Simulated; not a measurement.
# B2H2 (triplet): from Hartree-Fock to the top rungs at scale of all distances = 2.375, 6-31G

Aim: climb from Hartree-Fock through coupled cluster and multireference methods for B2H2 (triplet) at one geometry and basis, and see what each rung misses.

Method: 6-31G, core rule «outside noble gas», up to 2 orbitals frozen; program: unnamed code, Gaussian basis.

Plan: UHF; CCSD(T) on ROHF; CCSD(T) on UHF; BCCD(T) on ROHF; CISD; CCSDT(Q) on ROHF; CCSDT(Q) on UHF; CISDTQ; CASSCF and MRCISD+Q, 4 electrons in 4 orbitals; CASSCF and NEVPT2, 4 electrons in 4 orbitals; CASSCF and MRCISD+Q, 8 electrons in 10 orbitals; CASSCF and MRCISD+Q(relaxed), 8 electrons in 10 orbitals; CASSCF and NEVPT2, 8 electrons in 10 orbitals; Full CI.

11 further runs of the same task are left out: 2 for a mislabelled method, 5 that didn't finish, 4 set aside as unsound or not needed.

## Step 1: The system

The geometry derives from a PBE0/def2-TZVP stationary point (not a proven minimum). All distances are scaled together.

4 atoms, charge 0, spin multiplicity 3.

Atoms are counted from 1 here; the program's logs count them from 0.

No contacts short enough for the rule that draws bonds.

Coordinates:

```xyz
4
B2H2
B     0.0000    0.0000    1.6046
B     0.0000    0.0000   -2.1600
H     0.0000    2.4887    2.9782
H     0.0000   -2.4887    2.9782
```

In the tables R marks a restricted open-shell determinant and U an unrestricted one; 'valence' is the active space of 8 electrons in 10 orbitals; 'pair' is the active space of 4 electrons in 4 orbitals; energies count from the table's Hartree-Fock row.

## Step 2: UHF

in.yaml

```yaml
crystal:
  periodic: [false, false, false]
  atoms:
    - {symbol: B, position_ang: [0.000000, 0.000000, 1.604616]}
    - {symbol: B, position_ang: [0.000000, 0.000000, -2.159953]}
    - {symbol: H, position_ang: [0.000000, 2.488686, 2.978226]}
    - {symbol: H, position_ang: [0.000000, -2.488686, 2.978226]}
basis:
  gaussian: {orbitals: 6-31G}
magnetization: {spin_polarized: true, initial_magnetization: 2}
hamiltonian: {xc: hf}
output: {orbitals: {seedname: orbitals}}
```

The run is started by

```console
$ dft run in.yaml --threads 1 --pin off --events-out ev --progress --plain --max-ram 2393MiB
```

What it wrote:

```text
Functional definition: HF
  name "HF"
  cite "Fock, Z. Phys. 61, 126 (1930) doi:10.1007/BF01340294"
  parent pbe
  exchange = exact_x
  correlation = 0
316 factors; integrals over basis functions are off by at most 2.4e-4 eV
mean field evaluation 1: about -1356.3634 eV, gradient 8.0e0 eV
mean field evaluation 2: about -1356.3648 eV, gradient 8.0e0 eV
mean field evaluation 4: about -1359.8988 eV, gradient 4.9e0 eV
mean field evaluation 8: about -1361.6594 eV, gradient 2.3e-1 eV
mean field evaluation 16: about -1361.0847 eV, gradient 4.9e0 eV
mean field evaluation 32: about -1361.5575 eV, gradient 1.8e-1 eV
mean field evaluation 64: about -1361.6448 eV, gradient 3.4e-1 eV
mean field evaluation 96: about -1361.5073 eV, gradient 2.4e-1 eV
mean field evaluation 128: about -1361.4829 eV, gradient 9.9e-1 eV
mean field evaluation 160: about -1361.4940 eV, gradient 2.5e-1 eV
mean field evaluation 192: about -1361.6352 eV, gradient 1.1e-6 eV
mean field evaluation 224: about -1355.2251 eV, gradient 5.4e0 eV
mean field evaluation 256: about -1360.9986 eV, gradient 3.5e0 eV
mean field evaluation 288: about -1358.4882 eV, gradient 2.7e0 eV
mean field evaluation 320: about -1357.8133 eV, gradient 4.2e0 eV
mean field evaluation 352: about -1356.3637 eV, gradient 8.0e0 eV
mean field evaluation 384: about -1361.4255 eV, gradient 7.1e-2 eV
mean field evaluation 416: about -1361.5027 eV, gradient 8.7e-2 eV
mean field evaluation 448: about -1359.5493 eV, gradient 4.9e-4 eV
mean field -1361.66066596 eV, -50.0401065073 hartree, gradient 6.4e-6 eV, S^2 2.898751; 16 other end points of the search recorded, 0 dependent functions left out
reference -1361.66066596 eV, -50.0401065073 hartree; 7, 5 occupied and 15, 17 virtual orbitals, 316 factors
Total energy: -1361.66066596 eV, -50.0401065073 hartree
```

It took 0.48 s on 1 thread of Arm Neoverse V2, shared host.

From the report: ⟨S²⟩ of the determinant 2.899 (pure triplet: 2.00). The determinant is far from a pure spin state, so its energy mixes those of several spin states (harmless only where they are near-degenerate, as at dissociation).

## Step 3: CCSD(T) on ROHF

in.yaml: that of step 2 with these lines changed.

```diff
@@ -9,4 +9,3 @@
   gaussian: {orbitals: 6-31G}
-magnetization: {spin_polarized: true, initial_magnetization: 2}
-hamiltonian: {xc: hf}
-output: {orbitals: {seedname: orbitals}}
+magnetization: {spin_polarized: false, initial_magnetization: 2}
+correlation: {method: ccsd_t, electrons: outside_noble_gas}
```

Launched as before.

What it wrote, shortened:

```text
Functional definition: HF
  name "HF"
  cite "Fock, Z. Phys. 61, 126 (1930) doi:10.1007/BF01340294"
  parent pbe
[...]
316 factors; integrals over basis functions are off by at most 2.4e-4 eV
[...]
mean field -1359.61448467 eV, -49.9649107317 hartree, gradient 2.6e-6 eV, S^2 2.000000; 27 other end points of the search recorded, 0 dependent functions left out
[...]
determinant -1359.61448467 eV, -49.9649107317 hartree, with singles and doubles -1364.17169737 eV, -50.1323852096 hartree
determinant -1359.54140910 eV, -49.9622252542 hartree, with singles and doubles -1364.14311856 eV, -50.1313349576 hartree
determinant -1359.52721937 eV, -49.9617037911 hartree, with singles and doubles -1364.12864015 eV, -50.1308028859 hartree
determinant -1358.92453358 eV, -49.9395554968 hartree, with singles and doubles -1363.82491966 eV, -50.1196413639 hartree
[...]
determinant -1357.69620734 eV, -49.8944153401 hartree, with singles and doubles -1364.12507522 eV, -50.1306718770 hartree
determinant -1357.69620734 eV, -49.8944153401 hartree, with singles and doubles -1364.16246943 eV, -50.1320460892 hartree
unrestricted determinant -1361.66066596 eV, -50.0401065073 hartree, S^2 2.8988
2 core orbitals not correlated: weight in the atoms' cores, before any rotation towards them, 1.000 or more for the frozen orbitals, at most 0.000 for the correlated occupied ones
reference -1359.61448467 eV, -49.9649107317 hartree; 5, 3 occupied and 15, 17 virtual orbitals, 316 factors
second order -2.43322407 eV of doubles, -0.00438178 eV of singles
cycle   1  -3.08475993 eV  change   -9.7e-1 eV  update   1.5e-1
[...]
cycle  47  -4.52943254 eV  change    4.8e-6 eV  update   4.2e-6
perturbative correction -0.12501434 eV, -0.0045941922 hartree
WARN: these amplitudes may be one of several solutions (largest doubles amplitude 0.42, level shift 2.05 eV)
Total energy: -1364.26893155 eV, -50.1359584996 hartree
```

Run time: 3.7 s. Hardware: 1 thread of Arm Neoverse V2, shared host.

From the report: correlation -4.6544 eV; T1 0.085; largest double amplitude 0.42. The report flags that the cluster equations may have other roots.

## Step 4: CCSD(T) on UHF

in.yaml: that of step 3 with these lines changed.

```diff
@@ -9,3 +9,3 @@
   gaussian: {orbitals: 6-31G}
-magnetization: {spin_polarized: false, initial_magnetization: 2}
+magnetization: {spin_polarized: true, initial_magnetization: 2}
 correlation: {method: ccsd_t, electrons: outside_noble_gas}
```

The command is unchanged.

What it wrote, shortened:

```text
Functional definition: HF
  name "HF"
  cite "Fock, Z. Phys. 61, 126 (1930) doi:10.1007/BF01340294"
  parent pbe
[...]
316 factors; integrals over basis functions are off by at most 2.4e-4 eV
[...]
mean field -1361.66066596 eV, -50.0401065073 hartree, gradient 1.4e-6 eV, S^2 2.898751; 45 other end points of the search recorded, 0 dependent functions left out
determinant -1361.66066596 eV, -50.0401065073 hartree, with singles and doubles -1364.07853193 eV, -50.1289614427 hartree
determinant -1361.63520417 eV, -50.0391708036 hartree, with singles and doubles -1364.02801970 eV, -50.1271051525 hartree
determinant -1361.62426736 eV, -50.0387688833 hartree, with singles and doubles -1364.01721463 eV, -50.1267080737 hartree
determinant -1361.61875162 eV, -50.0385661836 hartree, with singles and doubles -1363.97301141 eV, -50.1250836352 hartree
[...]
determinant -1361.31735497 eV, -50.0274900610 hartree, with singles and doubles -1363.60615244 eV, -50.1116018168 hartree
determinant -1361.28313970 eV, -50.0262326730 hartree, with singles and doubles -1363.57170322 eV, -50.1103358312 hartree
determinant -1361.27268804 eV, -50.0258485818 hartree, with singles and doubles -1363.56228983 eV, -50.1099898956 hartree
determinant -1358.93121777 eV, -49.9398011364 hartree, with singles and doubles -1363.82089060 eV, -50.1194932987 hartree
2 core orbitals not correlated: weight in the atoms' cores, before any rotation towards them, 1.000 or more for the frozen orbitals, at most 0.000 for the correlated occupied ones
reference -1361.66066596 eV, -50.0401065073 hartree; 5, 3 occupied and 15, 17 virtual orbitals, 316 factors
second order -1.30730087 eV of doubles, -0.00000000 eV of singles
cycle   1  -2.54376027 eV  change   -3.5e-7 eV  update   7.4e-6
[...]
cycle  12  -2.54372965 eV  change    2.7e-6 eV  update   6.3e-7
perturbative correction -0.05674201 eV, -0.0020852303 hartree
Total energy: -1364.26113762 eV, -50.1356720781 hartree
```

It took 7.5 s on 1 thread of Arm Neoverse V2, shared host.

From the report: ⟨S²⟩ of the determinant 2.899 (pure triplet: 2.00); correlation -2.6005 eV; T1 0.057; largest double amplitude 0.30. The determinant is far from a pure spin state, so its energy mixes those of several spin states (harmless only where they are near-degenerate, as at dissociation).

## Step 5: BCCD(T) on ROHF

in.yaml: that of step 4 with these lines changed.

```diff
@@ -9,3 +9,3 @@
   gaussian: {orbitals: 6-31G}
-magnetization: {spin_polarized: true, initial_magnetization: 2}
-correlation: {method: ccsd_t, electrons: outside_noble_gas}
+magnetization: {spin_polarized: false, initial_magnetization: 2}
+correlation: {method: bccd_t, electrons: outside_noble_gas}
```

Same command.

What it wrote, shortened:

```text
Functional definition: HF
  name "HF"
  cite "Fock, Z. Phys. 61, 126 (1930) doi:10.1007/BF01340294"
  parent pbe
[...]
316 factors; integrals over basis functions are off by at most 2.4e-4 eV
[...]
mean field -1359.61448467 eV, -49.9649107317 hartree, gradient 2.6e-6 eV, S^2 2.000000; 27 other end points of the search recorded, 0 dependent functions left out
[...]
determinant -1359.61448467 eV, -49.9649107317 hartree, with singles and doubles -1364.17169737 eV, -50.1323852096 hartree
determinant -1359.54140910 eV, -49.9622252542 hartree, with singles and doubles -1364.14311856 eV, -50.1313349576 hartree
determinant -1359.52721937 eV, -49.9617037911 hartree, with singles and doubles -1364.12864015 eV, -50.1308028859 hartree
determinant -1358.92453358 eV, -49.9395554968 hartree, with singles and doubles -1363.82491966 eV, -50.1196413639 hartree
[...]
determinant -1357.69620734 eV, -49.8944153401 hartree, with singles and doubles -1364.12507522 eV, -50.1306718770 hartree
determinant -1357.69620734 eV, -49.8944153401 hartree, with singles and doubles -1364.16246943 eV, -50.1320460892 hartree
unrestricted determinant -1361.66066596 eV, -50.0401065073 hartree, S^2 2.8988
2 core orbitals not correlated: weight in the atoms' cores, before any rotation towards them, 1.000 or more for the frozen orbitals, at most 0.000 for the correlated occupied ones
reference -1359.61448467 eV, -49.9649107317 hartree; 5, 3 occupied and 15, 17 virtual orbitals, 316 factors
second order -2.43322407 eV of doubles, -0.00438178 eV of singles
cycle   1  -4.65839431 eV  change   -1.3e-1 eV  update   1.1e-1
[...]
the amplitudes didn't converge, or were refused; trying again from first-order amplitudes
[...]
cycle 154  -4.57184266 eV  change    8.2e-7 eV  update   2.5e-6
perturbative correction -0.06039076 eV, -0.0022193193 hartree
WARN: these amplitudes may be one of several solutions (largest doubles amplitude 0.27, level shift 2.05 eV)
Total energy: -1364.24671809 eV, -50.1351421700 hartree
```

Run time: 6 s. Hardware: 1 thread of Arm Neoverse V2, shared host.

From the report: correlation -4.6322 eV; largest double amplitude 0.27. The report flags that the cluster equations may have other roots.

## Step 6: CISD

in.yaml: that of step 5 with these lines changed.

```diff
@@ -10,2 +10,2 @@
 magnetization: {spin_polarized: false, initial_magnetization: 2}
-correlation: {method: bccd_t, electrons: outside_noble_gas}
+correlation: {active_space: {ras: {orbitals: [3, 2, 15], electrons: 8, max_holes: 2, max_particles: 2}, fixed_orbitals: true}}
```

The command is unchanged.

What it wrote, shortened:

```text
Functional definition: HF
  name "HF"
  cite "Fock, Z. Phys. 61, 126 (1930) doi:10.1007/BF01340294"
  parent pbe
[...]
316 factors; integrals over basis functions are off by at most 2.4e-4 eV
[...]
mean field -1359.61448467 eV, -49.9649107317 hartree, gradient 2.6e-6 eV, S^2 2.000000; 20 other end points of the search recorded, 0 dependent functions left out
reference -1359.61448467 eV, -49.9649107317 hartree; 7, 5 occupied and 15, 17 virtual orbitals, 316 factors
state -1363.48562633 eV, -50.1071725638 hartree
Total energy: -1363.48562633 eV, -50.1071725638 hartree
```

Run time: 0.57 s. Hardware: 1 thread of Arm Neoverse V2, shared host.

From the report: 11,756 determinants.

## Step 7: CCSDT(Q) on ROHF

in.yaml: that of step 6 with these lines changed.

```diff
@@ -10,2 +10,2 @@
 magnetization: {spin_polarized: false, initial_magnetization: 2}
-correlation: {active_space: {ras: {orbitals: [3, 2, 15], electrons: 8, max_holes: 2, max_particles: 2}, fixed_orbitals: true}}
+correlation: {method: ccsdt_q, electrons: outside_noble_gas}
```

Same command.

What it wrote, shortened:

```text
Functional definition: HF
  name "HF"
  cite "Fock, Z. Phys. 61, 126 (1930) doi:10.1007/BF01340294"
  parent pbe
[...]
483 factors; integrals over basis functions are off by at most 8.3e-8 eV
[...]
mean field -1359.61448461 eV, -49.9649107297 hartree, gradient 2.7e-6 eV, S^2 2.000000; 27 other end points of the search recorded, 0 dependent functions left out
[...]
determinant -1359.61448461 eV, -49.9649107297 hartree, with singles and doubles -1364.17171617 eV, -50.1323859004 hartree
determinant -1359.54140316 eV, -49.9622250357 hartree, with singles and doubles -1364.14313119 eV, -50.1313354220 hartree
determinant -1359.52721543 eV, -49.9617036464 hartree, with singles and doubles -1364.12866418 eV, -50.1308037691 hartree
determinant -1358.92457750 eV, -49.9395571110 hartree, with singles and doubles -1363.82497143 eV, -50.1196432663 hartree
[...]
determinant -1357.69621471 eV, -49.8944156111 hartree, with singles and doubles -1364.12507437 eV, -50.1306718458 hartree
determinant -1357.69621471 eV, -49.8944156111 hartree, with singles and doubles -1364.16246906 eV, -50.1320460753 hartree
unrestricted determinant -1361.66070616 eV, -50.0401079848 hartree, S^2 2.8988
2 core orbitals not correlated: weight in the atoms' cores, before any rotation towards them, 1.000 or more for the frozen orbitals, at most 0.000 for the correlated occupied ones
reference -1359.61448461 eV, -49.9649107297 hartree; 5, 3 occupied and 15, 17 virtual orbitals, 483 factors
second order -2.43328349 eV of doubles, -0.00438147 eV of singles
cycle   1  -3.08471016 eV  change   -9.7e-1 eV  update   1.6e-1
[...]
cycle 101  -4.68529274 eV  change   -2.5e-8 eV  update   7.7e-7
perturbative correction -0.00388493 eV, -0.0001427685 hartree
WARN: these amplitudes may be one of several solutions (largest doubles amplitude 0.44, level shift 2.05 eV)
Total energy: -1364.30366228 eV, -50.1372348305 hartree
```

It took 9.5 s on 1 thread of Arm Neoverse V2, shared host.

From the report: correlation -4.6892 eV; T1 0.131; largest double amplitude 0.44. The report flags that the cluster equations may have other roots.

## Step 8: CCSDT(Q) on UHF

in.yaml: that of step 7 with these lines changed.

```diff
@@ -9,3 +9,3 @@
   gaussian: {orbitals: 6-31G}
-magnetization: {spin_polarized: false, initial_magnetization: 2}
+magnetization: {spin_polarized: true, initial_magnetization: 2}
 correlation: {method: ccsdt_q, electrons: outside_noble_gas}
```

Same command.

What it wrote, shortened:

```text
Functional definition: HF
  name "HF"
  cite "Fock, Z. Phys. 61, 126 (1930) doi:10.1007/BF01340294"
  parent pbe
[...]
483 factors; integrals over basis functions are off by at most 8.3e-8 eV
[...]
mean field -1361.66070616 eV, -50.0401079848 hartree, gradient 1.4e-6 eV, S^2 2.898752; 45 other end points of the search recorded, 0 dependent functions left out
determinant -1361.66070616 eV, -50.0401079848 hartree, with singles and doubles -1364.07855305 eV, -50.1289622191 hartree
determinant -1361.63524036 eV, -50.0391721338 hartree, with singles and doubles -1364.02804307 eV, -50.1271060115 hartree
determinant -1361.62430290 eV, -50.0387701896 hartree, with singles and doubles -1364.01723690 eV, -50.1267088921 hartree
determinant -1361.61884584 eV, -50.0385696462 hartree, with singles and doubles -1363.97310270 eV, -50.1250869899 hartree
[...]
determinant -1361.31750767 eV, -50.0274956728 hartree, with singles and doubles -1363.60631988 eV, -50.1116079702 hartree
determinant -1361.28329254 eV, -50.0262382899 hartree, with singles and doubles -1363.57186934 eV, -50.1103419360 hartree
determinant -1361.27284060 eV, -50.0258541882 hartree, with singles and doubles -1363.56246210 eV, -50.1099962263 hartree
determinant -1358.93126219 eV, -49.9398027687 hartree, with singles and doubles -1363.82095001 eV, -50.1194954818 hartree
2 core orbitals not correlated: weight in the atoms' cores, before any rotation towards them, 1.000 or more for the frozen orbitals, at most 0.000 for the correlated occupied ones
reference -1361.66070616 eV, -50.0401079848 hartree; 5, 3 occupied and 15, 17 virtual orbitals, 483 factors
second order -1.30731511 eV of doubles, -0.00000000 eV of singles
cycle   1  -1.86692616 eV  change   -5.6e-1 eV  update   9.0e-2
[...]
cycle  65  -2.65119446 eV  change   -1.1e-8 eV  update   8.9e-7
perturbative correction -0.00338021 eV, -0.0001242205 hartree
Total energy: -1364.31528083 eV, -50.1376618046 hartree
```

It took 13 s on 1 thread of Arm Neoverse V2, shared host.

From the report: ⟨S²⟩ of the determinant 2.899 (pure triplet: 2.00); correlation -2.6546 eV; T1 0.075; largest double amplitude 0.38. The determinant is far from a pure spin state, so its energy mixes those of several spin states (harmless only where they are near-degenerate, as at dissociation).

## Step 9: CISDTQ

in.yaml: that of step 8 with these lines changed.

```diff
@@ -9,3 +9,3 @@
   gaussian: {orbitals: 6-31G}
-magnetization: {spin_polarized: true, initial_magnetization: 2}
-correlation: {method: ccsdt_q, electrons: outside_noble_gas}
+magnetization: {spin_polarized: false, initial_magnetization: 2}
+correlation: {active_space: {ras: {orbitals: [3, 2, 15], electrons: 8, max_holes: 4, max_particles: 4}, fixed_orbitals: true}}
```

Same command.

What it wrote, shortened:

```text
Functional definition: HF
  name "HF"
  cite "Fock, Z. Phys. 61, 126 (1930) doi:10.1007/BF01340294"
  parent pbe
[...]
316 factors; integrals over basis functions are off by at most 2.4e-4 eV
[...]
mean field -1359.61448467 eV, -49.9649107317 hartree, gradient 2.6e-6 eV, S^2 2.000000; 20 other end points of the search recorded, 0 dependent functions left out
reference -1359.61448467 eV, -49.9649107317 hartree; 7, 5 occupied and 15, 17 virtual orbitals, 316 factors
state -1364.25230453 eV, -50.1353474680 hartree
Total energy: -1364.25230453 eV, -50.1353474680 hartree
```

Wall time 18 s (1 thread of Arm Neoverse V2, shared host).

From the report: 998,018 determinants.

## Step 10: CASSCF and MRCISD+Q, 4 electrons in 4 orbitals

in.yaml: that of step 9 with these lines changed.

```diff
@@ -10,2 +10,2 @@
 magnetization: {spin_polarized: false, initial_magnetization: 2}
-correlation: {active_space: {ras: {orbitals: [3, 2, 15], electrons: 8, max_holes: 4, max_particles: 4}, fixed_orbitals: true}}
+correlation: {method: fic_mrcisd_q, electrons: outside_noble_gas, active_space: {window: {electrons: 4, orbitals: 4}}}
```

Same command.

What it wrote, shortened:

```text
Functional definition: HF
  name "HF"
  cite "Fock, Z. Phys. 61, 126 (1930) doi:10.1007/BF01340294"
  parent pbe
[...]
316 factors; integrals over basis functions are off by at most 2.4e-4 eV
[...]
mean field -1359.61448467 eV, -49.9649107317 hartree, gradient 2.6e-6 eV, S^2 2.000000; 20 other end points of the search recorded, 0 dependent functions left out
reference -1358.48549957 eV, -49.9234212947 hartree; 7, 5 occupied and 15, 17 virtual orbitals, 316 factors
state -1361.84092680 eV, -50.0467309708 hartree
contracted CI cycle   1: correlation 0.00000000 eV, 0.0000000000 hartree, residual 7.37e0 eV
contracted CI cycle   2: correlation -2.13602404 eV, -0.0784974355 hartree, residual 1.88e0 eV
contracted CI cycle   3: correlation -2.23619110 eV, -0.0821785072 hartree, residual 5.12e-1 eV
contracted CI cycle   4: correlation -2.24226758 eV, -0.0824018137 hartree, residual 1.38e-1 eV
[...]
contracted CI cycle  13: correlation -3.45556388 eV, -0.1269896302 hartree, residual 2.89e-3 eV
contracted CI cycle  14: correlation -3.45556430 eV, -0.1269896458 hartree, residual 1.84e-3 eV
contracted CI cycle  15: correlation -3.45556444 eV, -0.1269896510 hartree, residual 1.15e-3 eV
contracted CI cycle  16: correlation -3.45556448 eV, -0.1269896525 hartree, residual 5.14e-4 eV
contracted CI cycle  17: correlation -3.45556449 eV, -0.1269896528 hartree, residual 2.00e-4 eV
state -1360.16767736 eV, -49.9852401881 hartree; corrected -1364.68723864 eV, -50.1513310018 hartree
state -1360.16767736 eV, -49.9852401881 hartree; corrected -1364.68723864 eV, -50.1513310018 hartree
the orbitals are reached from a further start. From the first start the search ends at -1361.84092629 eV, -50.0467309521 hartree
WARN: the results are in doubt because another end's mean lies 1.673 eV lower, and its corrected mean 0.349 eV higher
Total energy: -1364.68723864 eV, -50.1513310018 hartree
In doubt: another end's mean lies 1.673 eV lower, and its corrected mean 0.349 eV higher
```

Run time: 1.5 s. Hardware: 1 thread of Arm Neoverse V2, shared host.

From the report: 18 determinants; active occupations 1.93, 1.00, 1.00, 0.08. Mind the lines of doubt at the end of the log.

[end of part 1 of 2]
